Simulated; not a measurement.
# CN (quartet): from Hartree-Fock to the top rungs at distance N1–C2 = 1.462 Å, cc-pVDZ

Aim: climb from Hartree-Fock through coupled cluster and multireference methods for CN (quartet) at one geometry and basis, and see what each rung misses.

Method: cc-pVDZ, core rule «outside noble gas», up to 2 orbitals frozen; program: unnamed code, Gaussian basis.

Plan: UHF; CCSD(T) on ROHF; CCSD(T) on UHF; BCCD(T) on ROHF; CISD; CCSDT(Q) on ROHF; CCSDT(Q) on UHF; CASSCF and MRCISD+Q, 5 electrons in 5 orbitals; CASSCF and NEVPT2, 5 electrons in 5 orbitals; CASSCF and MRCISD+Q, 9 electrons in 8 orbitals; CASSCF and MRCISD+Q(relaxed), 9 electrons in 8 orbitals; CASSCF and NEVPT2, 9 electrons in 8 orbitals.

18 further runs of the same task are left out: 1 for a mislabelled method, 15 that didn't finish, 2 set aside as unsound or not needed.

## (1) The system

The geometry derives from a PBE0/def2-TZVP stationary point (not a proven minimum). One bond is set to the value named and the two fragments are kept rigid.

2 atoms, charge 0, spin multiplicity 4.

Atoms are counted from 1 here; the program's logs count them from 0.

Bond lengths: N1–C2 1.462 Å.

In the tables R marks a restricted open-shell determinant and U an unrestricted one; 'pair' is the active space of 5 electrons in 5 orbitals; 'valence' is the active space of 9 electrons in 8 orbitals; energies count from the table's Hartree-Fock row.

## (2) UHF

in.yaml

```yaml
crystal:
  periodic: [false, false, false]
  atoms:
    - {symbol: N, position_ang: [0.000000, 0.000000, 0.000000]}
    - {symbol: C, position_ang: [0.000000, 0.000000, 1.462000]}
basis:
  gaussian: {orbitals: cc-pVDZ}
magnetization: {spin_polarized: true, initial_magnetization: 3}
hamiltonian: {xc: hf}
output: {orbitals: {seedname: orbitals}}
```

Launch:

```console
> dft run in.yaml --threads 1 --pin off --events-out ev --progress --plain --max-ram 2393MiB
```

Output:

```text
Functional definition: HF
  name "HF"
  cite "Fock, Z. Phys. 61, 126 (1930) doi:10.1007/BF01340294"
  parent pbe
  exchange = exact_x
  correlation = 0
271 factors; integrals over basis functions are off by at most 1.3e-3 eV
mean field evaluation 1: about -2503.1585 eV, gradient 8.8e0 eV
mean field evaluation 2: about -2503.1611 eV, gradient 8.8e0 eV
mean field evaluation 4: about -2503.7982 eV, gradient 2.2e0 eV
mean field evaluation 8: about -2503.8447 eV, gradient 1.3e-1 eV
mean field evaluation 16: about -2503.9903 eV, gradient 9.7e-1 eV
mean field evaluation 32: about -2503.1585 eV, gradient 8.8e0 eV
mean field evaluation 64: about -2505.2792 eV, gradient 1.6e0 eV
mean field evaluation 96: about -2504.8121 eV, gradient 5.0e-1 eV
mean field evaluation 128: about -2504.9731 eV, gradient 1.1e0 eV
mean field -2505.64155814 eV, -92.0806288768 hartree, gradient 1.0e-5 eV, S^2 3.966759; 8 other end points of the search recorded, 0 dependent functions left out
reference -2505.64155814 eV, -92.0806288768 hartree; 8, 5 occupied and 20, 23 virtual orbitals, 271 factors
Total energy: -2505.64155814 eV, -92.0806288768 hartree
```

It took 0.39 s on 1 thread of Intel Xeon Platinum 8375C at 2.90GHz, shared host.

From the report: ⟨S²⟩ of the determinant 3.967 (pure quartet: 3.75).

## (3) CCSD(T) on ROHF

in.yaml

```yaml
crystal:
  periodic: [false, false, false]
  atoms:
    - {symbol: N, position_ang: [0.000000, 0.000000, 0.000000]}
    - {symbol: C, position_ang: [0.000000, 0.000000, 1.462000]}
basis:
  gaussian: {orbitals: cc-pVDZ}
magnetization: {spin_polarized: false, initial_magnetization: 3}
correlation: {method: ccsd_t, electrons: outside_noble_gas}
```

Same command.

Output, shortened:

```text
Functional definition: HF
  name "HF"
  cite "Fock, Z. Phys. 61, 126 (1930) doi:10.1007/BF01340294"
  parent pbe
[...]
271 factors; integrals over basis functions are off by at most 1.3e-3 eV
[...]
mean field -2505.31264775 eV, -92.0685416429 hartree, gradient 2.7e-6 eV, S^2 3.750000; 13 other end points of the search recorded, 0 dependent functions left out
[...]
determinant -2505.31264775 eV, -92.0685416429 hartree, with singles and doubles -2511.06033052 eV, -92.2797650888 hartree
determinant -2504.43465138 eV, -92.0362758714 hartree, with singles and doubles -2511.31197924 eV, -92.2890130088 hartree
determinant -2503.56246733 eV, -92.0042236987 hartree, with singles and doubles -2510.27580588 eV, -92.2509343402 hartree
determinant -2505.31264775 eV, -92.0685416429 hartree, with singles and doubles -2511.06042102 eV, -92.2797684145 hartree
determinant -2504.43465138 eV, -92.0362758714 hartree, with singles and doubles -2511.36056268 eV, -92.2907984172 hartree
2 core orbitals not correlated: weight in the atoms' cores, before any rotation towards them, 1.000 or more for the frozen orbitals, at most 0.000 for the correlated occupied ones
reference -2504.43465138 eV, -92.0362758714 hartree; 6, 3 occupied and 20, 23 virtual orbitals, 271 factors
second order -6.00201735 eV of doubles, -0.15794669 eV of singles
cycle   1  -6.92591090 eV  change    4.0e-7 eV  update   2.7e-6
perturbative correction -0.46419003 eV, -0.0170586690 hartree
WARN: the results are in doubt because among natural orbitals full CI differs from the method by -0.162 eV
Total energy: -2511.82475231 eV, -92.3078570715 hartree
In doubt: among natural orbitals full CI differs from the method by -0.162 eV
```

Wall time 2 s (1 thread of Intel Xeon Platinum 8375C at 2.90GHz, shared host).

From the report: correlation -7.3901 eV; T1 0.041; largest double amplitude 0.21. The program marks this result as in doubt; its last lines say why.

## (4) CCSD(T) on UHF

Edit in.yaml of step 3 so:

```diff
@@ -7,3 +7,3 @@
   gaussian: {orbitals: cc-pVDZ}
-magnetization: {spin_polarized: false, initial_magnetization: 3}
+magnetization: {spin_polarized: true, initial_magnetization: 3}
 correlation: {method: ccsd_t, electrons: outside_noble_gas}
```

The command is unchanged.

Output, shortened:

```text
Functional definition: HF
  name "HF"
  cite "Fock, Z. Phys. 61, 126 (1930) doi:10.1007/BF01340294"
  parent pbe
[...]
271 factors; integrals over basis functions are off by at most 1.3e-3 eV
[...]
mean field -2505.64155814 eV, -92.0806288768 hartree, gradient 2.2e-6 eV, S^2 3.966759; 18 other end points of the search recorded, 0 dependent functions left out
determinant -2505.64155814 eV, -92.0806288768 hartree, with singles and doubles -2511.08689480 eV, -92.2807413082 hartree
determinant -2505.58560034 eV, -92.0785724655 hartree, with singles and doubles -2511.06580883 eV, -92.2799664129 hartree
determinant -2505.22582922 eV, -92.0653511209 hartree, with singles and doubles -2511.24840071 eV, -92.2866765410 hartree
determinant -2504.85032409 eV, -92.0515515619 hartree, with singles and doubles -2511.27129104 eV, -92.2875177449 hartree
[...]
determinant -2504.85032409 eV, -92.0515515619 hartree, with singles and doubles -2511.34097556 eV, -92.2900786039 hartree
determinant -2504.74560040 eV, -92.0477030371 hartree, with singles and doubles -2511.36268461 eV, -92.2908763968 hartree
determinant -2504.68361268 eV, -92.0454250304 hartree, with singles and doubles -2511.36037688 eV, -92.2907915892 hartree
2 core orbitals not correlated: weight in the atoms' cores, before any rotation towards them, 1.000 or more for the frozen orbitals, at most 0.000 for the correlated occupied ones
reference -2504.68361268 eV, -92.0454250304 hartree; 6, 3 occupied and 20, 23 virtual orbitals, 271 factors
second order -5.82784105 eV of doubles, -0.00000000 eV of singles
cycle   1  -6.67676634 eV  change   -2.1e-6 eV  update   6.2e-6
perturbative correction -0.44322716 eV, -0.0162882977 hartree
WARN: the results are in doubt because among natural orbitals full CI differs from the method by -0.177 eV
Total energy: -2511.80360618 eV, -92.3070799654 hartree
In doubt: among natural orbitals full CI differs from the method by -0.177 eV
```

Wall time 4.1 s (1 thread of Intel Xeon Platinum 8375C at 2.90GHz, shared host).

From the report: ⟨S²⟩ of the determinant 3.768 (pure quartet: 3.75); correlation -7.1200 eV; T1 0.036; largest double amplitude 0.19. Mind the lines of doubt at the end of the log.

## (5) BCCD(T) on ROHF

in.yaml

```yaml
crystal:
  periodic: [false, false, false]
  atoms:
    - {symbol: N, position_ang: [0.000000, 0.000000, 0.000000]}
    - {symbol: C, position_ang: [0.000000, 0.000000, 1.462000]}
basis:
  gaussian: {orbitals: cc-pVDZ}
magnetization: {spin_polarized: false, initial_magnetization: 3}
correlation: {method: bccd_t, electrons: outside_noble_gas}
```

Same command.

Output, shortened:

```text
Functional definition: HF
  name "HF"
  cite "Fock, Z. Phys. 61, 126 (1930) doi:10.1007/BF01340294"
  parent pbe
[...]
271 factors; integrals over basis functions are off by at most 1.3e-3 eV
[...]
mean field -2505.31264775 eV, -92.0685416429 hartree, gradient 2.7e-6 eV, S^2 3.750000; 13 other end points of the search recorded, 0 dependent functions left out
[...]
determinant -2505.31264775 eV, -92.0685416429 hartree, with singles and doubles -2511.06033052 eV, -92.2797650888 hartree
determinant -2504.43465138 eV, -92.0362758714 hartree, with singles and doubles -2511.31197924 eV, -92.2890130088 hartree
determinant -2503.56246733 eV, -92.0042236987 hartree, with singles and doubles -2510.27580588 eV, -92.2509343402 hartree
determinant -2505.31264775 eV, -92.0685416429 hartree, with singles and doubles -2511.06042102 eV, -92.2797684145 hartree
determinant -2504.43465138 eV, -92.0362758714 hartree, with singles and doubles -2511.36056268 eV, -92.2907984172 hartree
2 core orbitals not correlated: weight in the atoms' cores, before any rotation towards them, 1.000 or more for the frozen orbitals, at most 0.000 for the correlated occupied ones
reference -2504.43465138 eV, -92.0362758714 hartree; 6, 3 occupied and 20, 23 virtual orbitals, 271 factors
second order -6.00201735 eV of doubles, -0.15794669 eV of singles
cycle   1  -6.87500349 eV  change    5.1e-2 eV  update   4.0e-2
[...]
cycle  13  -6.88757591 eV  change   -2.1e-6 eV  update   3.9e-6
perturbative correction -0.47536960 eV, -0.0174695105 hartree
WARN: the results are in doubt because among natural orbitals full CI differs from the method by -0.172 eV
Total energy: -2511.79759688 eV, -92.3068591278 hartree
In doubt: among natural orbitals full CI differs from the method by -0.172 eV
```

It took 3 s on 1 thread of Intel Xeon Platinum 8375C at 2.90GHz, shared host.

From the report: correlation -7.3629 eV; largest double amplitude 0.20. The program marks this result as in doubt; its last lines say why.

## (6) CISD

Edit in.yaml of step 5 so:

```diff
@@ -8,2 +8,2 @@
 magnetization: {spin_polarized: false, initial_magnetization: 3}
-correlation: {method: bccd_t, electrons: outside_noble_gas}
+correlation: {active_space: {ras: {orbitals: [3, 3, 20], electrons: 9, max_holes: 2, max_particles: 2}, fixed_orbitals: true}}
```

The command is unchanged.

Output, shortened:

```text
Functional definition: HF
  name "HF"
  cite "Fock, Z. Phys. 61, 126 (1930) doi:10.1007/BF01340294"
  parent pbe
[...]
271 factors; integrals over basis functions are off by at most 1.3e-3 eV
[...]
mean field -2505.31264775 eV, -92.0685416429 hartree, gradient 2.7e-6 eV, S^2 3.750000; 12 other end points of the search recorded, 0 dependent functions left out
reference -2505.31264775 eV, -92.0685416429 hartree; 8, 5 occupied and 20, 23 virtual orbitals, 271 factors
state -2510.77360137 eV, -92.2692279867 hartree
Total energy: -2510.77360137 eV, -92.2692279867 hartree
```

Wall time 2.1 s (1 thread of Intel Xeon Platinum 8375C at 2.90GHz, shared host).

From the report: 12,548 determinants.

## (7) CCSDT(Q) on ROHF

Edit in.yaml of step 6 so:

```diff
@@ -8,2 +8,2 @@
 magnetization: {spin_polarized: false, initial_magnetization: 3}
-correlation: {active_space: {ras: {orbitals: [3, 3, 20], electrons: 9, max_holes: 2, max_particles: 2}, fixed_orbitals: true}}
+correlation: {method: ccsdt_q, electrons: outside_noble_gas}
```

Launched as before.

Output, shortened:

```text
Functional definition: HF
  name "HF"
  cite "Fock, Z. Phys. 61, 126 (1930) doi:10.1007/BF01340294"
  parent pbe
[...]
493 factors; integrals over basis functions are off by at most 1.2e-7 eV
[...]
mean field -2505.31267536 eV, -92.0685426577 hartree, gradient 2.7e-6 eV, S^2 3.750000; 13 other end points of the search recorded, 0 dependent functions left out
[...]
determinant -2505.31267536 eV, -92.0685426577 hartree, with singles and doubles -2511.06036842 eV, -92.2797664815 hartree
determinant -2504.43467334 eV, -92.0362766786 hartree, with singles and doubles -2511.31200214 eV, -92.2890138502 hartree
determinant -2503.56250487 eV, -92.0042250783 hartree, with singles and doubles -2510.27584457 eV, -92.2509357618 hartree
determinant -2505.31267536 eV, -92.0685426577 hartree, with singles and doubles -2511.06045917 eV, -92.2797698166 hartree
determinant -2504.43467334 eV, -92.0362766786 hartree, with singles and doubles -2511.36058537 eV, -92.2907992510 hartree
2 core orbitals not correlated: weight in the atoms' cores, before any rotation towards them, 1.000 or more for the frozen orbitals, at most 0.000 for the correlated occupied ones
reference -2504.43467334 eV, -92.0362766786 hartree; 6, 3 occupied and 20, 23 virtual orbitals, 493 factors
second order -6.00202637 eV of doubles, -0.15794774 eV of singles
cycle   1  -6.33584117 eV  change   -1.7e-1 eV  update   1.2e-1
[...]
cycle  32  -7.72209839 eV  change   -6.4e-9 eV  update   3.0e-7
perturbative correction -0.16547209 eV, -0.0060809871 hartree
WARN: these amplitudes may be one of several solutions (largest doubles amplitude 0.84, level shift 0.00 eV)
Total energy: -2512.32224383 eV, -92.3261395474 hartree
```

It took 11 s on 1 thread of Intel Xeon Platinum 8375C at 2.90GHz, shared host.

From the report: correlation -7.8876 eV; T1 0.042; largest double amplitude 0.84. The report flags that the cluster equations may have other roots.

## (8) CCSDT(Q) on UHF

Edit in.yaml of step 7 so:

```diff
@@ -7,3 +7,3 @@
   gaussian: {orbitals: cc-pVDZ}
-magnetization: {spin_polarized: false, initial_magnetization: 3}
+magnetization: {spin_polarized: true, initial_magnetization: 3}
 correlation: {method: ccsdt_q, electrons: outside_noble_gas}
```

Launched as before.

Output, shortened:

```text
Functional definition: HF
  name "HF"
  cite "Fock, Z. Phys. 61, 126 (1930) doi:10.1007/BF01340294"
  parent pbe
[...]
493 factors; integrals over basis functions are off by at most 1.2e-7 eV
[...]
mean field -2505.64158765 eV, -92.0806299612 hartree, gradient 1.4e-6 eV, S^2 3.966761; 17 other end points of the search recorded, 0 dependent functions left out
determinant -2505.64158765 eV, -92.0806299612 hartree, with singles and doubles -2511.08693075 eV, -92.2807426292 hartree
determinant -2505.58562860 eV, -92.0785735043 hartree, with singles and doubles -2511.06584698 eV, -92.2799678149 hartree
determinant -2505.22586124 eV, -92.0653522973 hartree, with singles and doubles -2511.24841991 eV, -92.2866772464 hartree
determinant -2504.85035132 eV, -92.0515525623 hartree, with singles and doubles -2511.27131468 eV, -92.2875186137 hartree
[...]
determinant -2504.85035132 eV, -92.0515525623 hartree, with singles and doubles -2511.34099812 eV, -92.2900794327 hartree
determinant -2504.74562511 eV, -92.0477039451 hartree, with singles and doubles -2511.36270807 eV, -92.2908772589 hartree
determinant -2504.68363636 eV, -92.0454259007 hartree, with singles and doubles -2511.36039934 eV, -92.2907924146 hartree
[...]
2 core orbitals not correlated: weight in the atoms' cores, before any rotation towards them, 1.000 or more for the frozen orbitals, at most 0.000 for the correlated occupied ones
reference -2504.68363636 eV, -92.0454259007 hartree; 6, 3 occupied and 20, 23 virtual orbitals, 493 factors
second order -5.82784963 eV of doubles, -0.00000000 eV of singles
cycle   1  -6.10122798 eV  change   -2.7e-1 eV  update   1.2e-1
[...]
cycle  36  -7.46758294 eV  change    9.1e-8 eV  update   5.1e-8
perturbative correction -0.16945939 eV, -0.0062275176 hartree
WARN: these amplitudes may be one of several solutions (largest doubles amplitude 0.83, level shift 0.00 eV)
Total energy: -2512.32067869 eV, -92.3260820296 hartree
```

Wall time 12 s (1 thread of Intel Xeon Platinum 8375C at 2.90GHz, shared host).

From the report: ⟨S²⟩ of the determinant 3.768 (pure quartet: 3.75); correlation -7.6370 eV; T1 0.040; largest double amplitude 0.83. The report flags that the cluster equations may have other roots.

## (9) CASSCF and MRCISD+Q, 5 electrons in 5 orbitals

in.yaml

```yaml
crystal:
  periodic: [false, false, false]
  atoms:
    - {symbol: N, position_ang: [0.000000, 0.000000, 0.000000]}
    - {symbol: C, position_ang: [0.000000, 0.000000, 1.462000]}
basis:
  gaussian: {orbitals: cc-pVDZ}
magnetization: {spin_polarized: false, initial_magnetization: 3}
correlation: {method: fic_mrcisd_q, electrons: outside_noble_gas, active_space: {window: {electrons: 5, orbitals: 5}}}
```

Same command.

Output, shortened:

```text
Functional definition: HF
  name "HF"
  cite "Fock, Z. Phys. 61, 126 (1930) doi:10.1007/BF01340294"
  parent pbe
[...]
271 factors; integrals over basis functions are off by at most 1.3e-3 eV
[...]
mean field -2505.31264775 eV, -92.0685416429 hartree, gradient 2.7e-6 eV, S^2 3.750000; 12 other end points of the search recorded, 0 dependent functions left out
reference -2505.31264775 eV, -92.0685416429 hartree; 8, 5 occupied and 20, 23 virtual orbitals, 271 factors
state -2506.43974312 eV, -92.1099616338 hartree
contracted CI cycle   1: correlation 0.00000000 eV, 0.0000000000 hartree, residual 2.00e1 eV
contracted CI cycle   2: correlation -4.88620542 eV, -0.1795647371 hartree, residual 3.23e0 eV
contracted CI cycle   3: correlation -5.06094167 eV, -0.1859861758 hartree, residual 1.03e0 eV
contracted CI cycle   4: correlation -5.08505776 eV, -0.1868724260 hartree, residual 4.59e-1 eV
[...]
contracted CI cycle   4: correlation -4.94715278 eV, -0.1818045113 hartree, residual 2.64e-1 eV
contracted CI cycle   5: correlation -4.94835300 eV, -0.1818486185 hartree, residual 8.23e-2 eV
contracted CI cycle   6: correlation -4.94846143 eV, -0.1818526033 hartree, residual 3.05e-2 eV
contracted CI cycle   7: correlation -4.94847736 eV, -0.1818531889 hartree, residual 1.27e-2 eV
contracted CI cycle   8: correlation -4.94848058 eV, -0.1818533071 hartree, residual 6.05e-3 eV
contracted CI cycle   9: correlation -4.94848140 eV, -0.1818533371 hartree, residual 3.00e-3 eV
contracted CI cycle  10: correlation -4.94848159 eV, -0.1818533441 hartree, residual 1.32e-3 eV
state -2505.86565099 eV, -92.0888641372 hartree; corrected -2511.17405694 eV, -92.2839444577 hartree
state -2506.43974312 eV, -92.1099616338 hartree; corrected -2511.98484654 eV, -92.3137404259 hartree
the orbitals are reached from a further start. From the first start the search ends at -2505.93772756 eV, -92.0915129024 hartree
Total energy: -2511.98484654 eV, -92.3137404259 hartree
```

It took 2.6 s on 1 thread of Intel Xeon Platinum 8375C at 2.90GHz, shared host.

From the report: 9 determinants; active occupations 1.37, 1.37, 1.00, 0.63, 0.63.

## (10) CASSCF and NEVPT2, 5 electrons in 5 orbitals

Edit in.yaml of step 9 so:

```diff
@@ -8,2 +8,2 @@
 magnetization: {spin_polarized: false, initial_magnetization: 3}
-correlation: {method: fic_mrcisd_q, electrons: outside_noble_gas, active_space: {window: {electrons: 5, orbitals: 5}}}
+correlation: {method: sc_nevpt2, electrons: outside_noble_gas, active_space: {window: {electrons: 5, orbitals: 5}}}
```

Same command.

Output, shortened:

```text
Functional definition: HF
  name "HF"
  cite "Fock, Z. Phys. 61, 126 (1930) doi:10.1007/BF01340294"
  parent pbe
[...]
271 factors; integrals over basis functions are off by at most 1.3e-3 eV
[...]
mean field -2505.31264775 eV, -92.0685416429 hartree, gradient 2.7e-6 eV, S^2 3.750000; 12 other end points of the search recorded, 0 dependent functions left out
reference -2505.31264775 eV, -92.0685416429 hartree; 8, 5 occupied and 20, 23 virtual orbitals, 271 factors
state -2506.43974312 eV, -92.1099616338 hartree
state -2506.43974312 eV, -92.1099616338 hartree; corrected -2511.05392071 eV, -92.2795295325 hartree
state -2505.93775002 eV, -92.0915137275 hartree
state -2505.93775002 eV, -92.0915137275 hartree; corrected -2510.12017578 eV, -92.2452150393 hartree
state -2506.43974312 eV, -92.1099616338 hartree; corrected -2511.05392071 eV, -92.2795295325 hartree
state -2505.86565099 eV, -92.0888641372 hartree
state -2505.86565099 eV, -92.0888641372 hartree; corrected -2510.19744900 eV, -92.2480547777 hartree
state -2506.43974312 eV, -92.1099616338 hartree; corrected -2511.05392071 eV, -92.2795295325 hartree
the orbitals are reached from a further start. From the first start the search ends at -2505.93772756 eV, -92.0915129024 hartree
Total energy: -2511.05392071 eV, -92.2795295325 hartree
```

Run time: 1.3 s. Hardware: 1 thread of Intel Xeon Platinum 8375C at 2.90GHz, shared host.

From the report: 9 determinants; active occupations 1.37, 1.37, 1.00, 0.63, 0.63.

## (11) CASSCF and MRCISD+Q, 9 electrons in 8 orbitals

in.yaml

```yaml
crystal:
  periodic: [false, false, false]
  atoms:
    - {symbol: N, position_ang: [0.000000, 0.000000, 0.000000]}
    - {symbol: C, position_ang: [0.000000, 0.000000, 1.462000]}
basis:
  gaussian: {orbitals: cc-pVDZ}
magnetization: {spin_polarized: false, initial_magnetization: 3}
correlation: {method: fic_mrcisd_q, electrons: outside_noble_gas, active_space: {window: {electrons: 9, orbitals: 8}, shells: [{species: C, l: s, shell: 2}, {species: C, l: p, shell: 2}, {species: "N", l: s, shell: 2}, {species: "N", l: p, shell: 2}]}}
```

Launched as before.

Output, shortened:

```text
Functional definition: HF
  name "HF"
  cite "Fock, Z. Phys. 61, 126 (1930) doi:10.1007/BF01340294"
  parent pbe
[...]
493 factors; integrals over basis functions are off by at most 1.2e-7 eV
[...]
mean field -2505.31267536 eV, -92.0685426577 hartree, gradient 2.7e-6 eV, S^2 3.750000; 12 other end points of the search recorded, 0 dependent functions left out
reference -2505.31267536 eV, -92.0685426577 hartree; 8, 5 occupied and 20, 23 virtual orbitals, 493 factors
state -2508.03582438 eV, -92.1686165382 hartree
contracted CI cycle   1: correlation 0.00000000 eV, 0.0000000000 hartree, residual 1.83e1 eV
contracted CI cycle   2: correlation -3.87521775 eV, -0.1424116256 hartree, residual 2.87e0 eV
contracted CI cycle   3: correlation -3.97509714 eV, -0.1460821255 hartree, residual 5.20e-1 eV
contracted CI cycle   4: correlation -3.97880907 eV, -0.1462185363 hartree, residual 1.20e-1 eV
contracted CI cycle   5: correlation -3.97899261 eV, -0.1462252813 hartree, residual 2.83e-2 eV
contracted CI cycle   6: correlation -3.97900287 eV, -0.1462256585 hartree, residual 5.70e-3 eV
contracted CI cycle   7: correlation -3.97900326 eV, -0.1462256728 hartree, residual 1.15e-3 eV
state -2508.03582438 eV, -92.1686165382 hartree; corrected -2512.22682338 eV, -92.3226329109 hartree
Total energy: -2512.22682338 eV, -92.3226329109 hartree
Checks for a lower state left out: starts, orbital_swaps
```

Wall time 3 s (1 thread of Intel Xeon Platinum 8375C at 2.90GHz, shared host).

From the report: 384 determinants; active occupations 1.99, 1.94, 1.41, 1.41, 1.02, 0.59, 0.59, 0.04.

[end of part 1 of 2]
